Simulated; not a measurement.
Fluorite BaF₂, band gap

Reference value: 10.5 eV (measured, temperature not stated, no zero-point or thermal correction; as tabulated in Aguado et al. (1999), arXiv:cond-mat/9901145).

| level (code) | value (eV) | cell (Å³/atom) |
|---|---|---|
| LDA | 6.45 | 19.86 |
| PBE | 6.83 | 19.86 |
| PBE-D3(BJ) | (withheld) | 19.93 |
| r²SCAN | 7.40 | 19.86 |
| B3LYP (VWN-RPA form) | (withheld) | 19.86 |
| Hartree–Fock | 17.64 | 19.86 |
| G0W0@PBE | 10.09 | 19.86 |

Q: Fill in the missing entries.

A: 
- PBE-D3(BJ), value (eV): 6.81
- B3LYP (VWN-RPA form), value (eV): 9.00

Differences against the reference: LDA -4.05 eV, PBE -3.67 eV, PBE-D3(BJ) -3.69 eV, r²SCAN -3.10 eV, B3LYP (VWN-RPA form) -1.50 eV, Hartree–Fock +7.14 eV, G0W0@PBE -0.41 eV.

Of the ranked levels G0W0@PBE (-0.41 eV) comes nearest. Farthest off among them: Hartree–Fock (+7.14 eV).

Density-functional gaps are differences of (generalised) Kohn–Sham levels of a static lattice; semilocal ones lie below quasiparticle gaps as a rule. Measured gaps hold zero-point and thermal shifts unless a correction is named. Levels without +SOC have no spin–orbit coupling; where heavier elements are present it shifts gaps, mostly down, and can invert bands.  G0W0@PBE: the correction to the complete basis was taken at k points off the band edges. Values are at the measured cell; PBE-D3(BJ) at the level's own equilibrium cell. Cutoffs and k meshes differ between the levels. The program's density-functional and Hartree–Fock values are scalar-relativistic unless marked +SOC, with PAW data made under PBE.

Differences are worked out from the printed values.
